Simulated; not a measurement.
# BO (doublet): wave-function methods side by side at distance B1–O2 = 1.201 Å, 6-31G, part 2 of 2

Gaussian basis; 6-31G, core rule «outside noble gas», up to 2 orbitals frozen. Earlier steps stand in the parts before.

## Step 14: CASSCF and MRCISD+Q, 9 electrons in 8 orbitals

in.yaml

```yaml
crystal:
  periodic: [false, false, false]
  atoms:
    - {symbol: B, position_ang: [0.000000, 0.000000, 0.000000]}
    - {symbol: O, position_ang: [0.000000, 0.000000, 1.200581]}
basis:
  gaussian: {orbitals: 6-31G}
magnetization: {spin_polarized: false, initial_magnetization: 1}
correlation: {method: fic_mrcisd_q, electrons: outside_noble_gas, active_space: {window: {electrons: 9, orbitals: 8}, shells: [{species: B, l: s, shell: 2}, {species: B, l: p, shell: 2}, {species: O, l: s, shell: 2}, {species: O, l: p, shell: 2}]}}
```

Command:

```bash
$ dft run in.yaml --threads 1 --pin off --events-out ev --progress --plain --max-ram 2393MiB
```

What it wrote (excerpt; [...] marks lines left out):

```text
Functional definition: HF
  name "HF"
  cite "Fock, Z. Phys. 61, 126 (1930) doi:10.1007/BF01340294"
  parent pbe
[...]
343 factors; integrals over basis functions are off by at most 7.5e-8 eV
[...]
mean field -2706.69013151 eV, -99.4690276726 hartree, gradient 2.5e-6 eV, S^2 0.750000; 5 other end points of the search recorded, 0 dependent functions left out
reference -2706.69013151 eV, -99.4690276726 hartree; 7, 6 occupied and 11, 12 virtual orbitals, 343 factors
state -2710.18103590 eV, -99.5973160427 hartree
contracted CI cycle   1: correlation 0.00000000 eV, 0.0000000000 hartree, residual 1.14e1 eV
contracted CI cycle   2: correlation -1.46758942 eV, -0.0539329165 hartree, residual 2.42e0 eV
contracted CI cycle   3: correlation -1.53652432 eV, -0.0564662273 hartree, residual 5.70e-1 eV
contracted CI cycle   4: correlation -1.54032241 eV, -0.0566058046 hartree, residual 1.31e-1 eV
contracted CI cycle   5: correlation -1.54052144 eV, -0.0566131185 hartree, residual 3.23e-2 eV
contracted CI cycle   6: correlation -1.54053285 eV, -0.0566135382 hartree, residual 9.10e-3 eV
contracted CI cycle   7: correlation -1.54053376 eV, -0.0566135715 hartree, residual 1.86e-3 eV
contracted CI cycle   8: correlation -1.54053380 eV, -0.0566135731 hartree, residual 4.47e-4 eV
state -2710.18103590 eV, -99.5973160427 hartree; corrected -2711.75553322 eV, -99.6551777520 hartree
Total energy: -2711.75553322 eV, -99.6551777520 hartree
Checks for a lower state left out: starts, orbital_swaps
```

It took 2.7 s on 1 thread of Arm Neoverse V1, shared host.

From the report: 1,000 determinants; active occupations 2.00, 1.98, 1.95, 1.95, 1.00, 0.05, 0.05, 0.02.

## Step 15: CASSCF and NEVPT2, 9 electrons in 8 orbitals

in.yaml

```yaml
crystal:
  periodic: [false, false, false]
  atoms:
    - {symbol: B, position_ang: [0.000000, 0.000000, 0.000000]}
    - {symbol: O, position_ang: [0.000000, 0.000000, 1.200581]}
basis:
  gaussian: {orbitals: 6-31G}
magnetization: {spin_polarized: false, initial_magnetization: 1}
correlation: {method: sc_nevpt2, electrons: outside_noble_gas, active_space: {window: {electrons: 9, orbitals: 8}, shells: [{species: B, l: s, shell: 2}, {species: B, l: p, shell: 2}, {species: O, l: s, shell: 2}, {species: O, l: p, shell: 2}]}}
```

Same command.

What it wrote:

```text
Functional definition: HF
  name "HF"
  cite "Fock, Z. Phys. 61, 126 (1930) doi:10.1007/BF01340294"
  parent pbe
  exchange = exact_x
  correlation = 0
343 factors; integrals over basis functions are off by at most 7.5e-8 eV
mean field evaluation 1: about -2702.7247 eV, gradient 3.8e1 eV
mean field evaluation 2: about -2702.7297 eV, gradient 3.8e1 eV
mean field evaluation 4: about -2706.5089 eV, gradient 4.2e0 eV
mean field evaluation 8: about -2706.6901 eV, gradient 9.9e-2 eV
mean field evaluation 16: about -2703.7506 eV, gradient 3.3e0 eV
mean field evaluation 32: about -2703.8326 eV, gradient 1.9e-1 eV
mean field -2706.69013151 eV, -99.4690276726 hartree, gradient 2.5e-6 eV, S^2 0.750000; 5 other end points of the search recorded, 0 dependent functions left out
reference -2706.69013151 eV, -99.4690276726 hartree; 7, 6 occupied and 11, 12 virtual orbitals, 343 factors
state -2710.18103590 eV, -99.5973160427 hartree
state -2710.18103590 eV, -99.5973160427 hartree; corrected -2711.38640231 eV, -99.6416124411 hartree
Total energy: -2711.38640231 eV, -99.6416124411 hartree
Checks for a lower state left out: starts, orbital_swaps
```

It took 2 s on 1 thread of Arm Neoverse V1, shared host.

From the report: 1,000 determinants; active occupations 2.00, 1.98, 1.95, 1.95, 1.00, 0.05, 0.05, 0.02.

## Step 16: Full CI

in.yaml

```yaml
crystal:
  periodic: [false, false, false]
  atoms:
    - {symbol: B, position_ang: [0.000000, 0.000000, 0.000000]}
    - {symbol: O, position_ang: [0.000000, 0.000000, 1.200581]}
basis:
  gaussian: {orbitals: 6-31G}
magnetization: {spin_polarized: false, initial_magnetization: 1}
correlation: {method: fci, electrons: outside_noble_gas}
```

The command is unchanged.

What it wrote (excerpt; [...] marks lines left out):

```text
Functional definition: HF
  name "HF"
  cite "Fock, Z. Phys. 61, 126 (1930) doi:10.1007/BF01340294"
  parent pbe
[...]
343 factors; integrals over basis functions are off by at most 7.5e-8 eV
[...]
mean field -2706.69013151 eV, -99.4690276726 hartree, gradient 2.5e-6 eV, S^2 0.750000; 5 other end points of the search recorded, 0 dependent functions left out
[...]
determinant -2706.69013151 eV, -99.4690276726 hartree, with singles and doubles -2711.56395323 eV, -99.6481373171 hartree
determinant -2703.83276796 eV, -99.3640214987 hartree, with singles and doubles -2707.69884643 eV, -99.5060972620 hartree
2 core orbitals not correlated: weight in the atoms' cores, before any rotation towards them, 1.000 or more for the frozen orbitals, at most 0.000 for the correlated occupied ones
reference -2706.69013151 eV, -99.4690276726 hartree; 5, 4 occupied and 11, 12 virtual orbitals, 343 factors
state -2711.78682302 eV, -99.6563276310 hartree
Total energy: -2711.78682302 eV, -99.6563276310 hartree
```

Run time: 18 s. Hardware: 1 thread of Arm Neoverse V1, shared host; peak memory 0.27 GiB.

From the report: 1,989,600 determinants, symmetry A1.

## Step 17: Natural occupations

Natural occupations of the FCI state about the gap (report; correlated orbitals 1 to 10): 1.987, 1.968, 1.931, 1.931, 1.000, 0.064, 0.064, 0.021, 0.012, 0.006. The count of effectively unpaired electrons, Σ n²(2 − n)², is 1.07; a single determinant of this spin has 1.

## Step 18: The ladder

The yardstick is full CI for this spin, exact in this basis with these frozen cores. Rows without a time come out of other runs: HF, MP2 and CCSD of CCSD(T), CCSDT of CCSDT(Q), CASSCF and MRCISD of the multireference runs. The times of RCCSD(T), UCCSD(T) include forces.

Differences are taken before rounding.

| method | energy from the lowest RHF (meV) | from FCI (meV) | time |
| --- | --- | --- | --- |
| RHF | 0.0 | +5096.8 |  |
| UHF | -143.4 | +4953.4 |  |
| RMP2 | -4874.7 | +222.2 |  |
| UMP2 | -4830.2 | +266.6 |  |
| CISD | -4607.3 | +489.6 | 0.51 s |
| RCCSD | -4876.6 | +220.3 |  |
| UCCSD | -4878.0 | +218.8 |  |
| RCCSD(T) | -5061.3 | +35.5 | 0.54 s |
| UCCSD(T) | -5050.8 | +46.0 | 0.48 s |
| BCCD(T) | -5062.0 | +34.9 | 0.57 s |
| RCCSDT | -5083.5 | +13.3 |  |
| UCCSDT | -5082.8 | +14.0 |  |
| CISDTQ | -5071.0 | +25.9 | 2.8 s |
| RCCSDT(Q) | -5094.8 | +2.1 | 3.3 s |
| UCCSDT(Q) | -5104.1 | -7.3 | 3.2 s |
| RCCSDTQ | -5097.2 | -0.4 | 26 s |
| UCCSDTQ | -5096.9 | -0.1 | 31 s |
| CASSCF pair | -708.7 | +4388.1 |  |
| NEVPT2 pair | -4907.3 | +189.5 | 0.27 s |
| MRCISD pair | -4699.0 | +397.9 |  |
| MRCISD+Q pair | -4989.0 | +107.8 | 0.51 s |
| CASSCF valence | -3491.0 | +1605.8 |  |
| NEVPT2 valence | -4696.4 | +400.4 | 2 s |
| MRCISD valence | -5031.6 | +65.3 |  |
| MRCISD+Q valence | -5065.5 | +31.3 | 2.7 s |
| FCI | -5096.8 | 0 | 18 s |

Among the levels timed on like hardware and quicker than the yardstick, those that no quicker one beats, quickest first: NEVPT2 pair (0.27 s, +189.5 meV); UCCSD(T) (0.48 s, +46.0 meV); RCCSD(T) (0.54 s, +35.5 meV); BCCD(T) (0.57 s, +34.9 meV); MRCISD+Q valence (2.7 s, +31.3 meV); CISDTQ (2.8 s, +25.9 meV); UCCSDT(Q) (3.2 s, -7.3 meV); RCCSDT(Q) (3.3 s, +2.1 meV).

## Step 19: Results

What follows sums up all 2 parts.

| quantity | value |
| --- | --- |
| FCI below the RHF energy | -5.0968 eV |
| RMP2 from FCI | +222.2 meV |
| UMP2 from FCI | +266.6 meV |
| RCCSD from FCI | +220.3 meV |
| RCCSD(T) from FCI | +35.5 meV |
| UCCSD(T) from FCI | +46.0 meV |
| RCCSDT(Q) from FCI | +2.1 meV |
| UCCSDT(Q) from FCI | -7.3 meV |
| NEVPT2 pair from FCI | +189.5 meV |
| MRCISD+Q pair from FCI | +107.8 meV |
| NEVPT2 valence from FCI | +400.4 meV |
| levels within 1 kcal/mol (43 meV) | RCCSD(T), BCCD(T), RCCSDT, UCCSDT, CISDTQ, RCCSDT(Q), UCCSDT(Q), RCCSDTQ, UCCSDTQ, MRCISD+Q valence |
| T1 diagnostic | 0.035 |
| effectively unpaired electrons | 1.07 |

What this shows: RCCSD(T) misses by +35.5 meV, 0.7 % of the correlation energy. One determinant dominates. Of the multireference levels listed MRCISD+Q valence comes nearest in total energy (+31.3 meV), which doesn't show that its space is the better one. These misses are within one basis, not against nature; the frozen cores of restricted and unrestricted runs differ, which can shift their rows.

For cost: RCCSDT(Q) gets within 2.1 meV in 3.3 s, where FCI took 18 s; the quickest level in the cost chart, NEVPT2 pair, takes 0.27 s and misses by 189.5 meV.
